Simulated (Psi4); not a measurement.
**H2O (SMILES O): CCSD(T)/6-31G(d) (spherical functions, sweep point 3)**

Aim: the energy change on altering one bond length of H2O at CCSD(T)/6-31G* (spherical functions, sweep point 3), from 2 runs. 

The results are computed with Psi4 1.11.

**What is known from experiment.**

The water molecule has been measured as vapour, isolated in solid neon, and enclosed singly in $\mathrm{C_{60}}$, where the cage alters its properties.

Infrared absorption of solid $\mathrm{H_2O@C_{60}}$ at 5 K puts the bending fundamental $\nu_2$ at $1569.2\ \mathrm{cm^{-1}}$ for ortho and $1571.0\ \mathrm{cm^{-1}}$ for para water, and the symmetric stretch $\nu_1$ at $3573.2$ and $3573.7\ \mathrm{cm^{-1}}$ respectively [2]. The antisymmetric stretch $\nu_3$, an average of two rovibrational lines, is $3659.6\ \mathrm{cm^{-1}}$ [2]. Combination bands lie at $5205.2$ ($\nu_2+\nu_3$), $6716.6$ ($2\nu_2+\nu_3$, 10 K) and $7065.8\ \mathrm{cm^{-1}}$ ($\nu_1+\nu_3$) [2]. The overtones $2\nu_2$, $3105.5\ \mathrm{cm^{-1}}$ at 10 K, and $2\nu_1$, $7027.0\ \mathrm{cm^{-1}}$, are estimates from para lines less their rotational energy [2]. Relative to free water, the cage lowers the bend and its overtone by 1.6% and the other frequencies by about 2.4% [2]. In solid neon at 6.5 K, a water band in the bending region appears at $1595.9\ \mathrm{cm^{-1}}$ [3]. Anharmonicity places the fundamentals of free water below its harmonic wavenumbers, by roughly $180\ \mathrm{cm^{-1}}$ for the stretches and $50\ \mathrm{cm^{-1}}$ for the bend, and the cage shift is additional.

The caged molecule also absorbs at $110\ \mathrm{cm^{-1}}$ through quantised motion of its centre of mass [2]. Fitted ground-state rotational constants, which absorb translation–rotation coupling, are $A=24.15\pm0.17$, $B=15.3\pm0.8$ and $C=8.48\pm0.07\ \mathrm{cm^{-1}}$ [2]. The dipole moment is $0.50\pm0.05$ D from infrared intensities, against $0.51\pm0.05$ D from earlier dielectric measurements [2]. Both are about a quarter of the free-molecule value, a reduction ascribed to the opposing dipole induced in the cage [2].

For $\mathrm{H_2{}^{17}O}$ vapour at 0.1–0.3 Pa, Lamb-dip spectroscopy gives $216698971.73\pm0.02$ MHz for the $1_{11}\leftarrow0_{00}$ line of the $(200)\leftarrow(000)$ overtone, with hyperfine structure removed [4]. This is a single rovibrational line, not the band origin. The $^{17}\mathrm{O}$ quadrupole coupling constants in the excited (200) state are $\chi_{aa}=-8.86\pm0.09$ and $\chi_{bb}=-1.86\pm0.14$ MHz, with $3\sigma$ uncertainties [4].

Electron impact gives an appearance energy of $12.6\pm0.5$ eV for $\mathrm{H_2O^+}$, measured on residual water from a copper carboxylate sample [5]. Emission from excited $\mathrm{H_2O^+}$ in high bending levels begins at $15.8\pm0.3$ eV, compared with an earlier $15.0\pm0.5$ eV [1]; these are not lowest ionisation energies.

Dissociation to $\mathrm{OH}(A\,^2\Sigma^+)$ has an emission threshold of $9.4\pm0.3$ eV, just above the thermochemical minimum, while an earlier measurement gave $9.0\pm0.3$ eV [1]. The two agree within their uncertainties. Balmer-$\alpha$ emission from the hydrogen fragment starts at $17.74\pm0.3$ eV, and emission from $\mathrm{OH^+}(A\,^3\Pi)$ at about $23.0\pm0.3$ eV [1]. The latter exceeds its thermochemical minimum by more than 1 eV, so it is better read as an onset of detectable emission than as a reaction energy.

Sources

[1] "Diagnostics of collisions between electrons and water molecules in near-ultraviolet and visible wavelengths" (2019, arXiv:1909.08878)
[2] "Infrared spectroscopy of endohedral water in C$_{60}$" (2021, arXiv:2102.06389)
[3] "Separate silicate and carbonaceous solids formed from mixed atomic and molecular species diffusing in neon ice" (2020, arXiv:2002.10728)
[4] "Hyperfine-Resolved Near-Infrared Spectra of H217O" (2021, doi:10.1021/acs.jpca.1c05681)
[5] "Electron interaction with copper(II) carboxylate compounds" (2018, doi:10.3762/bjnano.9.38)

This is context; the session makes no direct comparison.

### Step 1. The molecule

H2O: 3 atoms, total charge 0, spin state singlet. As SMILES, `O`. Geometry: relaxed at PBE0-D4/def2-TZVP.

Bond lengths: O1–H2 0.960 Å, O1–H3 0.960 Å. Angles: H2–O1–H3 105.1°.

### Step 2. The energy at CCSD(T)/6-31G(d) (spherical functions, sweep point 3)

Input file calc.dat:

```
memory 1600 MB

molecule m {
  0 1
  O     -0.302700     0.200200    -0.140600
  H      0.466500     0.548400     0.315300
  H     -0.163800    -0.748600    -0.174700
  symmetry c1
}

set globals {
  basis           6-31G*
  reference       rhf
  puream          true
  scf_type        pk
  num_frozen_docc 1
}

result, w = energy("ccsd(t)", return_wfn=True)
```

On the command line:

```console
$ psi4 -i calc.dat -o calc.out -n 1
```

calc.out:

```text
[...]
  Running in c1 symmetry.
[...]
  Nuclear repulsion =    9.171300754468179
[...]
  Multiplicity = 1
[...]
  Nalpha       = 5
  Nbeta        = 5
[...]
    Number of basis functions: 18
[...]
   @RHF iter   1:   -75.93814914104271   -4.17544e-01   2.25742e-02 DIIS/ADIIS
[...]
   @RHF iter  10:   -76.00904510988165   -3.26850e-13   4.47408e-09 DIIS
[...]
    Orbital Energies [Eh]
    ---------------------
    Doubly Occupied:
       1A    -20.554972     2A     -1.339686     3A     -0.706446
       4A     -0.569439     5A     -0.497205
[...]
  @RHF Final Energy:   -76.00904510988165
   => Energetics <=
    Nuclear Repulsion Energy =              9.1713007544681791
    One-Electron Energy =                -123.0251935087204203
    Two-Electron Energy =                  37.8448476443705886
    Total Energy =                        -76.0090451098816544
[...]
 Multipole Moments:
 ------------------------------------------------------------------------------------
     Multipole            Electronic (a.u.)      Nuclear  (a.u.)        Total (a.u.)
 ------------------------------------------------------------------------------------
 L = 1.  Multiply by 2.5417464519 to convert [e a0] to [Debye]
 Dipole X            :         -0.0872006            0.8318109            0.7446103
 Dipole Y            :          0.0526551           -0.5024246           -0.4497695
 Dipole Z            :          0.0000000            0.0000000            0.0000000
 Magnitude           :                                                    0.8699064
[...]
      * MP2 total energy                      =  -76.193777441427954
[...]
      * CCSD total energy                     =  -76.203005392342334
[...]
      * CCSD(T) total energy                  =  -76.204745287481018
[...]
```

Wall time 2.9 s (1 thread of Intel Xeon Platinum 8488C (Sapphire Rapids), shared host); peak memory 0.19 GiB.

### Step 3. The distorted shape at the same level

Input file h2o.inp:

```
memory 1600 mb

molecule m {
  0 1
  O     -0.330477     0.389937    -0.133781
  H      0.438723     0.738137     0.322119
  H     -0.163800    -0.748600    -0.174700
  units angstrom
  symmetry c1
}

set globals {
  basis           6-31G*
  puream          true
  scf_type        pk
  num_frozen_docc 1
}

energy_value, wavefunction = energy('ccsd(t)', return_wfn=True)
```

On the command line:

```console
$ psi4 -n 1 h2o.inp h2o.out
```

h2o.out:

```text
[...]
  Running in c1 symmetry.
[...]
  Nuclear repulsion =    8.403692091044611
[...]
  Multiplicity = 1
[...]
  Nalpha       = 5
  Nbeta        = 5
[...]
    Number of basis functions: 18
[...]
   @RHF iter   1:   -75.89816073827828   -5.23356e-01   2.31536e-02 DIIS/ADIIS
[...]
   @RHF iter  11:   -75.97992227560171   -3.83693e-13   5.56490e-09 DIIS
[...]
    Orbital Energies [Eh]
    ---------------------
    Doubly Occupied:
       1A    -20.572458     2A     -1.303869     3A     -0.662166
       4A     -0.548059     5A     -0.492972
[...]
  @RHF Final Energy:   -75.97992227560171
   => Energetics <=
    Nuclear Repulsion Energy =              8.4036920910446113
    One-Electron Energy =                -121.6081821621416736
    Two-Electron Energy =                  37.2245677954953536
    Total Energy =                        -75.9799222756017230
[...]
 Multipole Moments:
 ------------------------------------------------------------------------------------
     Multipole            Electronic (a.u.)      Nuclear  (a.u.)        Total (a.u.)
 ------------------------------------------------------------------------------------
 L = 1.  Multiply by 2.5417464519 to convert [e a0] to [Debye]
 Dipole X            :         -0.1031225            0.8494489            0.7463264
 Dipole Y            :          0.1681888           -0.6611468           -0.4929580
 Dipole Z            :         -0.0000000           -0.0000000           -0.0000000
 Magnitude           :                                                    0.8944331
[...]
      * MP2 total energy                      =  -76.172404809253010
[...]
      * CCSD total energy                     =  -76.182337467592561
[...]
      * CCSD(T) total energy                  =  -76.184630589414169
[...]
```

Run time: 3.3 s. Hardware: 1 thread of Intel Xeon Platinum 8488C (Sapphire Rapids), shared host; peak memory 0.19 GiB.

### Step 4. What came out

Level: CCSD(T)/6-31G* (spherical functions, sweep point 3), 1 core orbital frozen.

```
                                                         quantity         value
                                        first shape: total energy  -76.20475 Eh
                 first shape: HOMO energy (Hartree–Fock orbitals)     -13.53 eV
                 first shape: LUMO energy (Hartree–Fock orbitals)       5.83 eV
               first shape: HOMO–LUMO gap (Hartree–Fock orbitals)      19.36 eV
          first shape: correlation energy (1 core orbital frozen)    -195.7 mEh
                                      first shape: (T) correction     -1.74 mEh
                                       first shape: T1 diagnostic         0.006
                                    distorted shape: total energy  -76.18463 Eh
             distorted shape: HOMO energy (Hartree–Fock orbitals)     -13.41 eV
             distorted shape: LUMO energy (Hartree–Fock orbitals)       4.90 eV
           distorted shape: HOMO–LUMO gap (Hartree–Fock orbitals)      18.31 eV
      distorted shape: correlation energy (1 core orbital frozen)    -204.7 mEh
                                  distorted shape: (T) correction     -2.29 mEh
                                   distorted shape: T1 diagnostic         0.008
energy change with the O1–H3 bond stretched from 0.960 to 1.151 Å      0.547 eV
```

In words: With the O1–H3 bond stretched from 0.960 to 1.151 Å the energy rises by 0.55 eV (52.8 kJ/mol). The first shape isn't relaxed at this level, so the change isn't measured from a minimum. The triples (first shape) make up 0.9 % of the correlation energy. The triples (distorted shape) make up 1.1 % of the correlation energy.
